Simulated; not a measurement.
According to the unnamed program at the PBEsol level (PAW), CoSi₂ in the fluorite or antifluorite type structure (Fm-3m) relaxes to a = 5.312 Å. Co has 8 nearest neighbours from 2.30 Å (cubic). Against the elements it lies at -580 meV/atom, with no fitted shifts.

Electronic character: metallic (no gap). The magnetic state found is non-magnetic (starting moments vanished).

The bulk modulus is 194 GPa. The relaxed-ion elastic constants in GPa are C11 = 262, C12 = 161, C44 = 95.4. The elastic constants imply a Debye temperature near 548 K.

Measured, for comparison: a (Å) 5.365 [room temperature; as given in Ganesh Hegde, R. Chris Bowen, Applied Physics Letters (2014), arXiv:1405.1317] against 5.312; ΔH_f (eV/atom) -0.36 [room temperature; 298 K; as given in Amanda Wang, Ryan Kingsbury, Matthew McDermott et al., Scientific Reports (2021), doi:10.1038/s41598-021-94550-5] against -0.58. The calculation is for a static lattice.

Symmetry was held in the PBEsol relaxation. The workflow began spin-polarised and lost its moments. As this level gives no gap, shear constants depend on the k-mesh and smearing (Fermi–Dirac, 0.1 eV here). The references are the lowest solids computed at this level, not always the standard phases.

Potentials: the later of the program's two PAW sets.
